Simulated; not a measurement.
# SiH2 (singlet): B2PLYP, RKS PBE0, RPA-PBE over a scan of the distance Si1–H2, cc-pVDZ, part 2 of 3

Gaussian basis; cc-pVDZ, all electrons in the functionals, frozen cores in the correlation of double hybrids and RPA. Earlier steps stand in the parts before.

**15. RKS PBE0, 1.526 Å**

in.yaml reads:

```yaml
crystal:
  periodic: [false, false, false]
  atoms:
    - {symbol: Si, position_ang: [0.000000, -0.071477, 0.000000]}
    - {symbol: H, position_ang: [0.000000, 0.995827, -1.090012]}
    - {symbol: H, position_ang: [0.000000, 0.995827, 1.090012]}
basis:
  gaussian: {orbitals: cc-pVDZ}
hamiltonian: {xc: {name: PBE0}}
```

Command:

```sh
dft run in.yaml --threads 1 --pin off --events-out ev --progress --plain --max-ram 2393MiB
```

Log, cut to the lines that bear on the results:

```text
Functional definition: PBE0
  name "PBE0"
  cite "Adamo & Barone, J. Chem. Phys. 110, 6158 (1999) doi:10.1063/1.478522"
  cite "Perdew, Burke & Ernzerhof, Phys. Rev. Lett. 77, 3865 (1996) doi:10.1103/PhysRevLett.77.3865"
  parent pbe
[...]
271 factors; integrals over basis functions are off by at most 1.3e-3 eV
[...]
mean field -7904.29919131 eV, -290.4776375541 hartree, gradient 2.9e-5 eV, S^2 0.000000; 0 other end points of the search recorded, 0 dependent functions left out
reference -7904.29921049 eV, -290.4776382591 hartree; 8, 8 occupied and 20, 20 virtual orbitals, 271 factors
Total energy: -7904.29921049 eV, -290.4776382591 hartree
```

Wall time 0.33 s (1 thread of Arm Neoverse V1, shared host).

**16. RKS PBE0, 1.673 Å**

in.yaml reads:

```yaml
crystal:
  periodic: [false, false, false]
  atoms:
    - {symbol: Si, position_ang: [0.000000, -0.074932, 0.003528]}
    - {symbol: H, position_ang: [0.000000, 1.095541, -1.191848]}
    - {symbol: H, position_ang: [0.000000, 0.992372, 1.093540]}
basis:
  gaussian: {orbitals: cc-pVDZ}
hamiltonian: {xc: {name: PBE0}}
```

The command is unchanged.

Log, cut to the lines that bear on the results:

```text
Functional definition: PBE0
  name "PBE0"
  cite "Adamo & Barone, J. Chem. Phys. 110, 6158 (1999) doi:10.1063/1.478522"
  cite "Perdew, Burke & Ernzerhof, Phys. Rev. Lett. 77, 3865 (1996) doi:10.1103/PhysRevLett.77.3865"
  parent pbe
[...]
272 factors; integrals over basis functions are off by at most 1.1e-3 eV
[...]
mean field -7904.19308126 eV, -290.4737380819 hartree, gradient 2.2e-5 eV, S^2 0.000000; 0 other end points of the search recorded, 0 dependent functions left out
reference -7904.19310093 eV, -290.4737388047 hartree; 8, 8 occupied and 20, 20 virtual orbitals, 272 factors
Total energy: -7904.19310093 eV, -290.4737388047 hartree
```

Run time: 0.33 s. Hardware: 1 thread of Arm Neoverse V1, shared host.

From 1.526 Å: +2.4 kcal/mol.

**17. RKS PBE0, 1.850 Å**

in.yaml reads:

```yaml
crystal:
  periodic: [false, false, false]
  atoms:
    - {symbol: Si, position_ang: [0.000000, -0.079078, 0.007763]}
    - {symbol: H, position_ang: [0.000000, 1.215228, -1.314081]}
    - {symbol: H, position_ang: [0.000000, 0.988226, 1.097775]}
basis:
  gaussian: {orbitals: cc-pVDZ}
hamiltonian: {xc: {name: PBE0}}
```

Same command.

Log, cut to the lines that bear on the results:

```text
Functional definition: PBE0
  name "PBE0"
  cite "Adamo & Barone, J. Chem. Phys. 110, 6158 (1999) doi:10.1063/1.478522"
  cite "Perdew, Burke & Ernzerhof, Phys. Rev. Lett. 77, 3865 (1996) doi:10.1103/PhysRevLett.77.3865"
  parent pbe
[...]
272 factors; integrals over basis functions are off by at most 1.2e-3 eV
[...]
mean field -7903.83141742 eV, -290.4604471807 hartree, gradient 3.7e-5 eV, S^2 0.000000; 0 other end points of the search recorded, 0 dependent functions left out
reference -7903.83143767 eV, -290.4604479250 hartree; 8, 8 occupied and 20, 20 virtual orbitals, 272 factors
Total energy: -7903.83143767 eV, -290.4604479250 hartree
```

Wall time 0.33 s (1 thread of Arm Neoverse V1, shared host).

From 1.526 Å: +10.8 kcal/mol.

**18. RKS PBE0, 2.123 Å**

in.yaml reads:

```yaml
crystal:
  periodic: [false, false, false]
  atoms:
    - {symbol: Si, position_ang: [0.000000, -0.085474, 0.014294]}
    - {symbol: H, position_ang: [0.000000, 1.399830, -1.502611]}
    - {symbol: H, position_ang: [0.000000, 0.981830, 1.104306]}
basis:
  gaussian: {orbitals: cc-pVDZ}
hamiltonian: {xc: {name: PBE0}}
```

Same command.

Log, cut to the lines that bear on the results:

```text
Functional definition: PBE0
  name "PBE0"
  cite "Adamo & Barone, J. Chem. Phys. 110, 6158 (1999) doi:10.1063/1.478522"
  cite "Perdew, Burke & Ernzerhof, Phys. Rev. Lett. 77, 3865 (1996) doi:10.1103/PhysRevLett.77.3865"
  parent pbe
[...]
272 factors; integrals over basis functions are off by at most 1.5e-3 eV
[...]
mean field -7903.09276954 eV, -290.4333023721 hartree, gradient 1.1e-5 eV, S^2 0.000000; 0 other end points of the search recorded, 0 dependent functions left out
reference -7903.09279007 eV, -290.4333031263 hartree; 8, 8 occupied and 20, 20 virtual orbitals, 272 factors
Total energy: -7903.09279007 eV, -290.4333031263 hartree
```

Run time: 0.33 s. Hardware: 1 thread of Arm Neoverse V1, shared host.

From 1.526 Å: +27.8 kcal/mol.

**19. RKS PBE0, 2.461 Å**

in.yaml reads:

```yaml
crystal:
  periodic: [false, false, false]
  atoms:
    - {symbol: Si, position_ang: [0.000000, -0.093392, 0.022381]}
    - {symbol: H, position_ang: [0.000000, 1.628385, -1.736028]}
    - {symbol: H, position_ang: [0.000000, 0.973912, 1.112393]}
basis:
  gaussian: {orbitals: cc-pVDZ}
hamiltonian: {xc: {name: PBE0}}
```

Launched as before.

Log, cut to the lines that bear on the results:

```text
Functional definition: PBE0
  name "PBE0"
  cite "Adamo & Barone, J. Chem. Phys. 110, 6158 (1999) doi:10.1063/1.478522"
  cite "Perdew, Burke & Ernzerhof, Phys. Rev. Lett. 77, 3865 (1996) doi:10.1103/PhysRevLett.77.3865"
  parent pbe
[...]
272 factors; integrals over basis functions are off by at most 1.0e-3 eV
[...]
mean field -7902.17191824 eV, -290.3994617108 hartree, gradient 4.0e-5 eV, S^2 0.000000; 0 other end points of the search recorded, 0 dependent functions left out
reference -7902.17193942 eV, -290.3994624893 hartree; 8, 8 occupied and 20, 20 virtual orbitals, 272 factors
Total energy: -7902.17193942 eV, -290.3994624893 hartree
```

It took 0.33 s on 1 thread of Arm Neoverse V1, shared host.

From 1.526 Å: +49.1 kcal/mol.

**20. RKS PBE0, 2.789 Å**

in.yaml reads:

```yaml
crystal:
  periodic: [false, false, false]
  atoms:
    - {symbol: Si, position_ang: [0.000000, -0.101076, 0.030229]}
    - {symbol: H, position_ang: [0.000000, 1.850178, -1.962540]}
    - {symbol: H, position_ang: [0.000000, 0.966228, 1.120241]}
basis:
  gaussian: {orbitals: cc-pVDZ}
hamiltonian: {xc: {name: PBE0}}
```

Same command.

Log, cut to the lines that bear on the results:

```text
Functional definition: PBE0
  name "PBE0"
  cite "Adamo & Barone, J. Chem. Phys. 110, 6158 (1999) doi:10.1063/1.478522"
  cite "Perdew, Burke & Ernzerhof, Phys. Rev. Lett. 77, 3865 (1996) doi:10.1103/PhysRevLett.77.3865"
  parent pbe
[...]
273 factors; integrals over basis functions are off by at most 1.0e-3 eV
[...]
mean field -7901.40109783 eV, -290.3711345831 hartree, gradient 8.3e-5 eV, S^2 0.000000; 0 other end points of the search recorded, 0 dependent functions left out
reference -7901.40111940 eV, -290.3711353761 hartree; 8, 8 occupied and 20, 20 virtual orbitals, 273 factors
Total energy: -7901.40111940 eV, -290.3711353761 hartree
```

It took 0.33 s on 1 thread of Arm Neoverse V1, shared host.

From 1.526 Å: +66.8 kcal/mol.

**21. RKS PBE0, 3.293 Å**

in.yaml reads:

```yaml
crystal:
  periodic: [false, false, false]
  atoms:
    - {symbol: Si, position_ang: [0.000000, -0.112883, 0.042287]}
    - {symbol: H, position_ang: [0.000000, 2.190982, -2.310595]}
    - {symbol: H, position_ang: [0.000000, 0.954421, 1.132299]}
basis:
  gaussian: {orbitals: cc-pVDZ}
hamiltonian: {xc: {name: PBE0}}
```

The command is unchanged.

Log, cut to the lines that bear on the results:

```text
Functional definition: PBE0
  name "PBE0"
  cite "Adamo & Barone, J. Chem. Phys. 110, 6158 (1999) doi:10.1063/1.478522"
  cite "Perdew, Burke & Ernzerhof, Phys. Rev. Lett. 77, 3865 (1996) doi:10.1103/PhysRevLett.77.3865"
  parent pbe
[...]
274 factors; integrals over basis functions are off by at most 1.0e-3 eV
[...]
mean field -7900.50171174 eV, -290.3380827540 hartree, gradient 5.0e-5 eV, S^2 0.000000; 1 other end points of the search recorded, 0 dependent functions left out
reference -7900.50173385 eV, -290.3380835667 hartree; 8, 8 occupied and 20, 20 virtual orbitals, 274 factors
Total energy: -7900.50173385 eV, -290.3380835667 hartree
```

It took 0.36 s on 1 thread of Arm Neoverse V1, shared host.

From 1.526 Å: +87.6 kcal/mol.

**22. RKS PBE0, 4.139 Å**

in.yaml reads:

```yaml
crystal:
  periodic: [false, false, false]
  atoms:
    - {symbol: Si, position_ang: [0.000000, -0.132702, 0.062528]}
    - {symbol: H, position_ang: [0.000000, 2.763046, -2.894830]}
    - {symbol: H, position_ang: [0.000000, 0.934602, 1.152540]}
basis:
  gaussian: {orbitals: cc-pVDZ}
hamiltonian: {xc: {name: PBE0}}
```

Launched as before.

Log, cut to the lines that bear on the results:

```text
Functional definition: PBE0
  name "PBE0"
  cite "Adamo & Barone, J. Chem. Phys. 110, 6158 (1999) doi:10.1063/1.478522"
  cite "Perdew, Burke & Ernzerhof, Phys. Rev. Lett. 77, 3865 (1996) doi:10.1103/PhysRevLett.77.3865"
  parent pbe
[...]
274 factors; integrals over basis functions are off by at most 1.1e-3 eV
[...]
mean field -7899.60503070 eV, -290.3051303336 hartree, gradient 2.6e-5 eV, S^2 0.000000; 1 other end points of the search recorded, 0 dependent functions left out
reference -7899.60505492 eV, -290.3051312237 hartree; 8, 8 occupied and 20, 20 virtual orbitals, 274 factors
Total energy: -7899.60505492 eV, -290.3051312237 hartree
```

It took 0.36 s on 1 thread of Arm Neoverse V1, shared host.

From 1.526 Å: +108.2 kcal/mol.

**23. RKS PBE0, 5.175 Å**

in.yaml reads:

```yaml
crystal:
  periodic: [false, false, false]
  atoms:
    - {symbol: Si, position_ang: [0.000000, -0.156972, 0.087314]}
    - {symbol: H, position_ang: [0.000000, 3.463587, -3.610276]}
    - {symbol: H, position_ang: [0.000000, 0.910332, 1.177326]}
basis:
  gaussian: {orbitals: cc-pVDZ}
hamiltonian: {xc: {name: PBE0}}
```

Same command.

Log, cut to the lines that bear on the results:

```text
Functional definition: PBE0
  name "PBE0"
  cite "Adamo & Barone, J. Chem. Phys. 110, 6158 (1999) doi:10.1063/1.478522"
  cite "Perdew, Burke & Ernzerhof, Phys. Rev. Lett. 77, 3865 (1996) doi:10.1103/PhysRevLett.77.3865"
  parent pbe
[...]
272 factors; integrals over basis functions are off by at most 1.1e-3 eV
[...]
mean field -7899.11504352 eV, -290.2871236370 hartree, gradient 7.1e-6 eV, S^2 0.000000; 1 other end points of the search recorded, 0 dependent functions left out
reference -7899.11506915 eV, -290.2871245789 hartree; 8, 8 occupied and 20, 20 virtual orbitals, 272 factors
Total energy: -7899.11506915 eV, -290.2871245789 hartree
```

Wall time 0.42 s (1 thread of Arm Neoverse V1, shared host).

From 1.526 Å: +119.5 kcal/mol.

**24. RPA-PBE, 1.223 Å**

in.yaml reads:

```yaml
crystal:
  periodic: [false, false, false]
  atoms:
    - {symbol: Si, position_ang: [0.000000, -0.064390, -0.007238]}
    - {symbol: H, position_ang: [0.000000, 0.791252, -0.881084]}
    - {symbol: H, position_ang: [0.000000, 1.002914, 1.082774]}
basis:
  gaussian: {orbitals: cc-pVDZ}
magnetization: {spin_polarized: true, initial_magnetization: 0}
hamiltonian: {xc: {name: PBE}}
correlation: {method: rpa, electrons: outside_noble_gas}
```

The command is unchanged.

Log, cut to the lines that bear on the results:

```text
Functional definition: PBE
  name "PBE"
  cite "Perdew, Burke & Ernzerhof, Phys. Rev. Lett. 77, 3865 (1996) doi:10.1103/PhysRevLett.77.3865"
  parent pbe
[...]
271 factors; integrals over basis functions are off by at most 1.1e-3 eV
[...]
mean field -7902.21935734 eV, -290.4012050657 hartree, gradient 1.9e-6 eV, S^2 0.029760; 5 other end points of the search recorded, 0 dependent functions left out
5 core orbitals not correlated: weight in the atoms' cores, before any rotation towards them, 1.000 or more for the frozen orbitals, at most 0.000 for the correlated occupied ones
reference -7890.42602658 eV, -289.9678081541 hartree; 3, 3 occupied and 20, 20 virtual orbitals, 271 factors
Total energy: -7895.75508870 eV, -290.1636475746 hartree
```

It took 1.7 s on 1 thread of Arm Neoverse V1, shared host.

From the report: ⟨S²⟩ of the determinant 0.030 (pure singlet: 0.00).

**25. RPA-PBE, 1.341 Å**

in.yaml reads:

```yaml
crystal:
  periodic: [false, false, false]
  atoms:
    - {symbol: Si, position_ang: [0.000000, -0.067154, -0.004415]}
    - {symbol: H, position_ang: [0.000000, 0.871043, -0.962573]}
    - {symbol: H, position_ang: [0.000000, 1.000150, 1.085597]}
basis:
  gaussian: {orbitals: cc-pVDZ}
magnetization: {spin_polarized: true, initial_magnetization: 0}
hamiltonian: {xc: {name: PBE}}
correlation: {method: rpa, electrons: outside_noble_gas}
```

The command is unchanged.

Log, cut to the lines that bear on the results:

```text
Functional definition: PBE
  name "PBE"
  cite "Perdew, Burke & Ernzerhof, Phys. Rev. Lett. 77, 3865 (1996) doi:10.1103/PhysRevLett.77.3865"
  parent pbe
[...]
271 factors; integrals over basis functions are off by at most 1.1e-3 eV
[...]
mean field -7903.04807997 eV, -290.4316600606 hartree, gradient 3.3e-7 eV, S^2 0.000000; 3 other end points of the search recorded, 0 dependent functions left out
5 core orbitals not correlated: weight in the atoms' cores, before any rotation towards them, 1.000 or more for the frozen orbitals, at most 0.000 for the correlated occupied ones
reference -7891.20866240 eV, -289.9965694899 hartree; 3, 3 occupied and 20, 20 virtual orbitals, 271 factors
Total energy: -7896.57411892 eV, -290.1937463803 hartree
```

Run time: 1.3 s. Hardware: 1 thread of Arm Neoverse V1, shared host.

From the report: ⟨S²⟩ of the determinant 0.000 (pure singlet: 0.00).

**26. RPA-PBE, 1.526 Å**

in.yaml reads:

```yaml
crystal:
  periodic: [false, false, false]
  atoms:
    - {symbol: Si, position_ang: [0.000000, -0.071477, 0.000000]}
    - {symbol: H, position_ang: [0.000000, 0.995827, -1.090012]}
    - {symbol: H, position_ang: [0.000000, 0.995827, 1.090012]}
basis:
  gaussian: {orbitals: cc-pVDZ}
magnetization: {spin_polarized: true, initial_magnetization: 0}
hamiltonian: {xc: {name: PBE}}
correlation: {method: rpa, electrons: outside_noble_gas}
```

Same command.

Log, cut to the lines that bear on the results:

```text
Functional definition: PBE
  name "PBE"
  cite "Perdew, Burke & Ernzerhof, Phys. Rev. Lett. 77, 3865 (1996) doi:10.1103/PhysRevLett.77.3865"
  parent pbe
[...]
271 factors; integrals over basis functions are off by at most 1.3e-3 eV
[...]
mean field -7903.47743233 eV, -290.4474384687 hartree, gradient 2.8e-6 eV, S^2 0.000000; 3 other end points of the search recorded, 0 dependent functions left out
5 core orbitals not correlated: weight in the atoms' cores, before any rotation towards them, 1.000 or more for the frozen orbitals, at most 0.000 for the correlated occupied ones
reference -7891.55213384 eV, -290.0091918323 hartree; 3, 3 occupied and 20, 20 virtual orbitals, 271 factors
Total energy: -7896.95864924 eV, -290.2078776089 hartree
```

It took 1.1 s on 1 thread of Arm Neoverse V1, shared host.

From the report: ⟨S²⟩ of the determinant 0.000 (pure singlet: 0.00).

**27. RPA-PBE, 1.673 Å**

in.yaml reads:

```yaml
crystal:
  periodic: [false, false, false]
  atoms:
    - {symbol: Si, position_ang: [0.000000, -0.074932, 0.003528]}
    - {symbol: H, position_ang: [0.000000, 1.095541, -1.191848]}
    - {symbol: H, position_ang: [0.000000, 0.992372, 1.093540]}
basis:
  gaussian: {orbitals: cc-pVDZ}
magnetization: {spin_polarized: true, initial_magnetization: 0}
hamiltonian: {xc: {name: PBE}}
correlation: {method: rpa, electrons: outside_noble_gas}
```

Same command.

Log, cut to the lines that bear on the results:

```text
Functional definition: PBE
  name "PBE"
  cite "Perdew, Burke & Ernzerhof, Phys. Rev. Lett. 77, 3865 (1996) doi:10.1103/PhysRevLett.77.3865"
  parent pbe
[...]
272 factors; integrals over basis functions are off by at most 1.1e-3 eV
[...]
mean field -7903.40312992 eV, -290.4447079055 hartree, gradient 4.5e-7 eV, S^2 0.000000; 3 other end points of the search recorded, 0 dependent functions left out
5 core orbitals not correlated: weight in the atoms' cores, before any rotation towards them, 1.000 or more for the frozen orbitals, at most 0.000 for the correlated occupied ones
reference -7891.39127904 eV, -290.0032805275 hartree; 3, 3 occupied and 20, 20 virtual orbitals, 272 factors
Total energy: -7896.84926025 eV, -290.2038576376 hartree
```

Wall time 1.2 s (1 thread of Arm Neoverse V1, shared host).

From the report: ⟨S²⟩ of the determinant 0.000 (pure singlet: 0.00).

From 1.526 Å: +2.5 kcal/mol.

**28. RPA-PBE, 1.850 Å**

in.yaml reads:

```yaml
crystal:
  periodic: [false, false, false]
  atoms:
    - {symbol: Si, position_ang: [0.000000, -0.079078, 0.007763]}
    - {symbol: H, position_ang: [0.000000, 1.215228, -1.314081]}
    - {symbol: H, position_ang: [0.000000, 0.988226, 1.097775]}
basis:
  gaussian: {orbitals: cc-pVDZ}
magnetization: {spin_polarized: true, initial_magnetization: 0}
hamiltonian: {xc: {name: PBE}}
correlation: {method: rpa, electrons: outside_noble_gas}
```

The command is unchanged.

Log, cut to the lines that bear on the results:

```text
Functional definition: PBE
  name "PBE"
  cite "Perdew, Burke & Ernzerhof, Phys. Rev. Lett. 77, 3865 (1996) doi:10.1103/PhysRevLett.77.3865"
  parent pbe
[...]
272 factors; integrals over basis functions are off by at most 1.2e-3 eV
[...]
mean field -7903.08294598 eV, -290.4329413627 hartree, gradient 3.3e-7 eV, S^2 0.000000; 2 other end points of the search recorded, 0 dependent functions left out
5 core orbitals not correlated: weight in the atoms' cores, before any rotation towards them, 1.000 or more for the frozen orbitals, at most 0.000 for the correlated occupied ones
reference -7890.95453961 eV, -289.9872306496 hartree; 3, 3 occupied and 20, 20 virtual orbitals, 272 factors
Total energy: -7896.49248800 eV, -290.1907464991 hartree
```

Run time: 0.78 s. Hardware: 1 thread of Arm Neoverse V1, shared host.

From the report: ⟨S²⟩ of the determinant 0.000 (pure singlet: 0.00).

From 1.526 Å: +10.7 kcal/mol.

**29. RPA-PBE, 2.123 Å**

in.yaml reads:

```yaml
crystal:
  periodic: [false, false, false]
  atoms:
    - {symbol: Si, position_ang: [0.000000, -0.085474, 0.014294]}
    - {symbol: H, position_ang: [0.000000, 1.399830, -1.502611]}
    - {symbol: H, position_ang: [0.000000, 0.981830, 1.104306]}
basis:
  gaussian: {orbitals: cc-pVDZ}
magnetization: {spin_polarized: true, initial_magnetization: 0}
hamiltonian: {xc: {name: PBE}}
correlation: {method: rpa, electrons: outside_noble_gas}
```

Launched as before.

Log, cut to the lines that bear on the results:

```text
Functional definition: PBE
  name "PBE"
  cite "Perdew, Burke & Ernzerhof, Phys. Rev. Lett. 77, 3865 (1996) doi:10.1103/PhysRevLett.77.3865"
  parent pbe
[...]
272 factors; integrals over basis functions are off by at most 1.5e-3 eV
[...]
mean field -7902.41160361 eV, -290.4082699856 hartree, gradient 3.2e-6 eV, S^2 0.000000; 5 other end points of the search recorded, 0 dependent functions left out
5 core orbitals not correlated: weight in the atoms' cores, before any rotation towards them, 1.000 or more for the frozen orbitals, at most 0.000 for the correlated occupied ones
reference -7890.08662843 eV, -289.9553355019 hartree; 3, 3 occupied and 20, 20 virtual orbitals, 272 factors
Total energy: -7895.78771989 eV, -290.1648467489 hartree
```

Wall time 1.5 s (1 thread of Arm Neoverse V1, shared host).

From the report: ⟨S²⟩ of the determinant 0.000 (pure singlet: 0.00).

From 1.526 Å: +27.0 kcal/mol.

**30. RPA-PBE, 2.461 Å**

in.yaml reads:

```yaml
crystal:
  periodic: [false, false, false]
  atoms:
    - {symbol: Si, position_ang: [0.000000, -0.093392, 0.022381]}
    - {symbol: H, position_ang: [0.000000, 1.628385, -1.736028]}
    - {symbol: H, position_ang: [0.000000, 0.973912, 1.112393]}
basis:
  gaussian: {orbitals: cc-pVDZ}
magnetization: {spin_polarized: true, initial_magnetization: 0}
hamiltonian: {xc: {name: PBE}}
correlation: {method: rpa, electrons: outside_noble_gas}
```

Launched as before.

Log, cut to the lines that bear on the results:

```text
Functional definition: PBE
  name "PBE"
  cite "Perdew, Burke & Ernzerhof, Phys. Rev. Lett. 77, 3865 (1996) doi:10.1103/PhysRevLett.77.3865"
  parent pbe
[...]
272 factors; integrals over basis functions are off by at most 1.0e-3 eV
[...]
mean field -7901.57599749 eV, -290.3775620272 hartree, gradient 1.9e-7 eV, S^2 0.000000; 8 other end points of the search recorded, 0 dependent functions left out
5 core orbitals not correlated: weight in the atoms' cores, before any rotation towards them, 1.000 or more for the frozen orbitals, at most 0.000 for the correlated occupied ones
reference -7888.98963803 eV, -289.9150218482 hartree; 3, 3 occupied and 20, 20 virtual orbitals, 272 factors
Total energy: -7894.96417237 eV, -290.1345819356 hartree
```

Run time: 2 s. Hardware: 1 thread of Arm Neoverse V1, shared host.

From the report: ⟨S²⟩ of the determinant 0.000 (pure singlet: 0.00).

From 1.526 Å: +46.0 kcal/mol.

**31. RPA-PBE, 2.789 Å**

in.yaml reads:

```yaml
crystal:
  periodic: [false, false, false]
  atoms:
    - {symbol: Si, position_ang: [0.000000, -0.101076, 0.030229]}
    - {symbol: H, position_ang: [0.000000, 1.850178, -1.962540]}
    - {symbol: H, position_ang: [0.000000, 0.966228, 1.120241]}
basis:
  gaussian: {orbitals: cc-pVDZ}
magnetization: {spin_polarized: true, initial_magnetization: 0}
hamiltonian: {xc: {name: PBE}}
correlation: {method: rpa, electrons: outside_noble_gas}
```

The command is unchanged.

Log, cut to the lines that bear on the results:

```text
Functional definition: PBE
  name "PBE"
  cite "Perdew, Burke & Ernzerhof, Phys. Rev. Lett. 77, 3865 (1996) doi:10.1103/PhysRevLett.77.3865"
  parent pbe
[...]
273 factors; integrals over basis functions are off by at most 1.0e-3 eV
[...]
mean field -7900.90046648 eV, -290.3527367204 hartree, gradient 2.2e-6 eV, S^2 0.206305; 12 other end points of the search recorded, 0 dependent functions left out
5 core orbitals not correlated: weight in the atoms' cores, before any rotation towards them, 1.000 or more for the frozen orbitals, at most 0.000 for the correlated occupied ones
reference -7888.45972519 eV, -289.8955479106 hartree; 3, 3 occupied and 20, 20 virtual orbitals, 273 factors
Total energy: -7894.28899195 eV, -290.1097695128 hartree
```

Run time: 2.6 s. Hardware: 1 thread of Arm Neoverse V1, shared host.

From the report: ⟨S²⟩ of the determinant 0.206 (pure singlet: 0.00).

From 1.526 Å: +61.6 kcal/mol.

(Continued in part 3 of 3.)
